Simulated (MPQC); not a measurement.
**singlet [C3H3]+: a chain of runs**

Aim: a single-point energy (singlet [C3H3]+, MP2/pc-0), then a single-point energy (doublet C3H3, ZAPT2/pc-1), then the energy (singlet [C3H3]+, MP2/pc-1), then the energy (doublet C3H3, ZAPT2/pc-2), then the energy (singlet [C3H3]+, MP2/pc-2) of C3H3. 

The calculation is run with MPQC 2.3.1.

3 further runs of the same task are left out: 3 set aside as unsound or not needed. Runs told in other sessions of the task aren't counted.

**What is known from experiment.**

Propargyl radical, C₃H₃: measured properties of the free and matrix-isolated molecule

Propargyl, H₂C–C≡CH, is a planar, resonance-stabilized radical whose unpaired electron is shared between the CH₂ carbon and the terminal acetylenic carbon. Its nearly linear carbon chain makes it a near-prolate top with one large and two small, nearly equal rotational constants.

For the gas-phase ground vibrational state, a combined fit to laboratory and interstellar rotational lines gives B = 9523.6746 ± 0.0041 MHz and C = 9206.8776 ± 0.0041 MHz (3σ) [1]. Earlier high-resolution infrared work gave A = 9.60847 ± 0.00018 cm⁻¹ and (B+C)/2 = 0.312386 ± 0.000012 cm⁻¹ (1σ), as quoted in [2]; the latter agrees with the rotational fit within its uncertainty.

The rotational fit also shows hyperfine coupling at both ends of the chain. The Fermi contact constants are −54.20 ± 0.12 MHz for the two equivalent methylenic hydrogens and −36.322 ± 0.025 MHz for the acetylenic one [1]. The dipolar components are T_aa = 17.400 ± 0.026 and T_bb = −17.220 ± 0.038 MHz for the acetylenic hydrogen, and T_aa = −14.122 ± 0.020 MHz for the methylenic ones (all 3σ) [1].

The dipole moment is small: Stark spectra in superfluid helium droplets, fitted with a rotational temperature of 0.37 K, give −0.150 ± 0.005 D, the magnitude being measured and the sign taken from ab initio calculation [2]. The equal magnitude adopted from earlier work in [1] appears to be the same determination.

The acetylenic C–H stretch has its band origin at 3322.292 ± 0.010 cm⁻¹ in the gas phase, quoted from earlier work, and at 3322.15 ± 0.01 cm⁻¹ in helium droplets [2]. In an argon matrix at 4 K, a band at 3309 cm⁻¹ is assigned to propargyl formed by pyrolysis of 2-cyclopentenone [4]; its lower position is probably a matrix shift. Earlier rare-gas matrix work also identified bands at 484 and 686 cm⁻¹ [2]. A harmonic calculation should place the C–H stretch roughly 130 cm⁻¹ above the observed fundamental.

The adiabatic ionization energy is 8.70 eV, from a strong band in the mass-selected threshold photoelectron spectrum of pyrolysis products, assigned with the help of a Franck–Condon simulation [3].

Sources

[1] "Detection of the propargyl radical at lambda 3 mm" (2021, arXiv:2112.05370)
[2] "Free Radicals in Superfluid Liquid Helium Nanodroplets: A Pyrolysis Source for the Production of Propargyl Radical" (2006, arXiv:physics/0608086)
[3] "Decomposition of Picolyl Radicals at High Temperature: A Mass Selective Threshold Photoelectron Spectroscopy Study" (2019, doi:10.1002/chem.201903937)
[4] "Thermal Decomposition of 2-Cyclopentenone" (2024, doi:10.1021/acs.jpca.4c05532)

This is context; the session makes no direct comparison.

### Step 1. Starting point

[C3H3]+: 6 atoms, total charge +1, spin state singlet. SMILES of the parent species: `C#C[CH2]`. The coordinates come from a GFN2-xTB relaxation. That shape belongs to the parent species and isn't relaxed for this state.

Bond lengths: C1–C2 1.219 Å, C2–C3 1.352 Å, C1–H4 1.048 Å, C3–H5 1.075 Å, C3–H6 1.075 Å. Angles: C1–C2–C3 179.9°, C2–C1–H4 180.0°, C2–C3–H5 120.7°, C2–C3–H6 120.6°, H5–C3–H6 118.7°.

### Step 2. The energy at MP2/pc-0 (run 1)

The input, mol.in:

```
molecule<Molecule>: (
   symmetry = c1
   unit = angstrom
   { atoms geometry } = {
      C  [ -1.242790      -0.600410      -0.579260 ]
      C  [ -0.230430      -0.112270      -0.106650 ]
      C  [ 0.892220       0.430790       0.415890 ]
      H  [ -2.112640      -1.020740      -0.985480 ]
      H  [ 1.808900       0.441380      -0.145140 ]
      H  [ 0.884730       0.861250       1.400630 ]
   }
)
basis<GaussianBasisSet>: (
   name = "pc-0"
   molecule = $:molecule
   basisdir = "."
   puream = yes
)
mpqc: (
   checkpoint = no
   savestate = no
   restart = no
   do_energy = yes
   do_gradient = no
   optimize = no
   mole<MBPT2>: (
      molecule = $:molecule
      basis = $:basis
      memory = 1000000000
      method = mp
      nfzc = 3
      reference<CLHF>: (
         molecule = $:molecule
         basis = $:basis
         total_charge = 1
         memory = 1000000000
         print_evals = yes
         maxiter = 70
         value_accuracy = 1e-08
         guess_wavefunction<CLHF>: (
            molecule = $:molecule
            total_charge = 1
            memory = 1000000000
            value_accuracy = 1e-3
            basis<GaussianBasisSet>: (
               name = "STO-3G"
               molecule = $:molecule
            )
         )
      )
   )
)
```

The basis set pc-0 is read from a file made from the Basis Set Exchange's data (not shown).

Launch:

```sh
mpqc mol.in > mol.out
```

Output, cut to the lines that bear on the results:

```text
MPQC: Massively Parallel Quantum Chemistry
[...]
      CLSCF::init: total charge = 1
[...]
      nbasis = 18
[...]
      iter     1 energy = -113.4320493747 delta = 3.59231e-01
[...]
  LUMO is    11   A =  -0.263901
  total scf energy = -114.6232193754
[...]
  MP2 correlation energy [au]:         -0.225142547737
  MP2 energy [au]:                   -114.848361923143
Value of the MolecularEnergy: -114.8483619231
[...]
        symmetry = c1
[...]
```

Wall time 0.74 s (1 thread of Arm Neoverse V1, shared host).

### Step 3. Doublet neutral C3H3: a single-point energy at ZAPT2/pc-1 (run 2)

Edit mol.in of step 2 so:

```diff
@@ -13,3 +13,3 @@
 basis<GaussianBasisSet>: (
-   name = "pc-0"
+   name = "pc-1"
    molecule = $:molecule
@@ -29,8 +29,9 @@
       memory = 1000000000
-      method = mp
+      method = zapt
       nfzc = 3
-      reference<CLHF>: (
+      reference<HSOSHF>: (
          molecule = $:molecule
          basis = $:basis
-         total_charge = 1
+         total_charge = 0
+         multiplicity = 2
          memory = 1000000000
@@ -39,5 +40,6 @@
          value_accuracy = 1e-08
-         guess_wavefunction<CLHF>: (
+         guess_wavefunction<HSOSHF>: (
             molecule = $:molecule
-            total_charge = 1
+            total_charge = 0
+            multiplicity = 2
             memory = 1000000000
@@ -48,2 +50,11 @@
             )
+            guess_wavefunction<ExtendedHuckelWfn>: (
+               molecule = $:molecule
+               total_charge = 0
+               multiplicity = 2
+               basis<GaussianBasisSet>: (
+                  name = "STO-3G"
+                  molecule = $:molecule
+               )
+            )
          )
```

The basis set pc-1 is read from a file made from the Basis Set Exchange's data (not shown).

Launch:

```sh
mpqc mol.in > mol.out
```

Output, cut to the lines that bear on the results:

```text
MPQC: Massively Parallel Quantum Chemistry
[...]
      HSOSSCF::init: total charge = 0
[...]
   npass  rest  nbasis  nshell  nfuncmax  ndocc  nsocc  nvir  nfzc  nfzv
[...]
      iter     1 energy = -104.5993516607 delta = 3.55069e-01
[...]
  LUMO is    12   A =   0.174097
  total scf energy = -115.2056330653
[...]
Value of the MolecularEnergy: -115.5806415239
[...]
        symmetry = c1
[...]
```

Run time: 8.4 s. Hardware: 1 thread of Arm Neoverse V1, shared host; peak memory 0.31 GiB.

### Step 4. A single-point energy at MP2/pc-1 (run 3)

Edit mol.in of step 3 so:

```diff
@@ -29,9 +29,8 @@
       memory = 1000000000
-      method = zapt
+      method = mp
       nfzc = 3
-      reference<HSOSHF>: (
+      reference<CLHF>: (
          molecule = $:molecule
          basis = $:basis
-         total_charge = 0
-         multiplicity = 2
+         total_charge = 1
          memory = 1000000000
@@ -40,6 +39,5 @@
          value_accuracy = 1e-08
-         guess_wavefunction<HSOSHF>: (
+         guess_wavefunction<CLHF>: (
             molecule = $:molecule
-            total_charge = 0
-            multiplicity = 2
+            total_charge = 1
             memory = 1000000000
@@ -50,11 +48,2 @@
             )
-            guess_wavefunction<ExtendedHuckelWfn>: (
-               molecule = $:molecule
-               total_charge = 0
-               multiplicity = 2
-               basis<GaussianBasisSet>: (
-                  name = "STO-3G"
-                  molecule = $:molecule
-               )
-            )
          )
```

The basis set pc-1 is read from a file made from the Basis Set Exchange's data (not shown).

Launch:

```sh
mpqc mol.in > mol.out
```

Output, cut to the lines that bear on the results:

```text
MPQC: Massively Parallel Quantum Chemistry
[...]
      CLSCF::init: total charge = 1
[...]
      nbasis = 18
[...]
      iter     1 energy = -113.4320493747 delta = 3.59231e-01
[...]
  LUMO is    11   A =  -0.255177
  total scf energy = -114.9170232861
[...]
  MP2 correlation energy [au]:         -0.355046204006
  MP2 energy [au]:                   -115.272069490118
Value of the MolecularEnergy: -115.2720694901
[...]
        symmetry = c1
[...]
```

It took 5.4 s on 1 thread of Arm Neoverse V1, shared host.

Run 4 isn't shown in full; the table further down has it.

### Step 5. The energy at MP2/pc-2 (run 5)

Edit mol.in of step 4 so:

```diff
@@ -13,3 +13,3 @@
 basis<GaussianBasisSet>: (
-   name = "pc-1"
+   name = "pc-2"
    molecule = $:molecule
```

The basis set pc-2 is read from a file made from the Basis Set Exchange's data (not shown).

Launch:

```sh
mpqc mol.in > mol.out
```

Output, cut to the lines that bear on the results:

```text
MPQC: Massively Parallel Quantum Chemistry
[...]
      CLSCF::init: total charge = 1
[...]
      nbasis = 18
[...]
      iter     1 energy = -113.4320493747 delta = 3.59231e-01
[...]
  LUMO is    11   A =  -0.252093
  total scf energy = -114.9896231979
[...]
  MP2 correlation energy [au]:         -0.420129433682
  MP2 energy [au]:                   -115.409752631602
Value of the MolecularEnergy: -115.4097526316
[...]
        symmetry = c1
[...]
```

It took 71 s on 1 thread of Arm Neoverse V1, shared host; peak memory 0.5 GiB.

### Step 6. Overview of the runs

```
run       level            starting guess  partner  energy (Eh)  HOMO energy (eV)  LUMO energy (eV)  HOMO–LUMO gap (eV)  wall time
  1    MP2/pc-0                    STO-3G   cation  -114.848362            -18.59             -7.18               11.41     0.74 s
  2  ZAPT2/pc-1  ROHF/STO-3G from Hueckel     base  -115.580642                 –                 –                   –      8.4 s
  3    MP2/pc-1                    STO-3G   cation  -115.272069            -18.30             -6.94               11.36      5.4 s
  4  ZAPT2/pc-2  ROHF/STO-3G from Hueckel     base  -115.724422                 –                 –                   –       99 s
  5    MP2/pc-2                    STO-3G   cation  -115.409753            -18.25             -6.86               11.39       71 s
```

### Step 7. Summary of results

| quantity | value |
| --- | --- |
| run 5, MP2/pc-2: total energy | -115.40975 Eh |
| run 5, MP2/pc-2: HOMO energy (Hartree–Fock orbitals) | -18.25 eV |
| run 5, MP2/pc-2: LUMO energy (Hartree–Fock orbitals) | -6.86 eV |
| run 5, MP2/pc-2: HOMO–LUMO gap (Hartree–Fock orbitals) | 11.39 eV |
| run 5, MP2/pc-2: correlation energy (3 core orbitals frozen) | -420.1 mEh |

All runs together took 3.1 min, the longest 99 s.
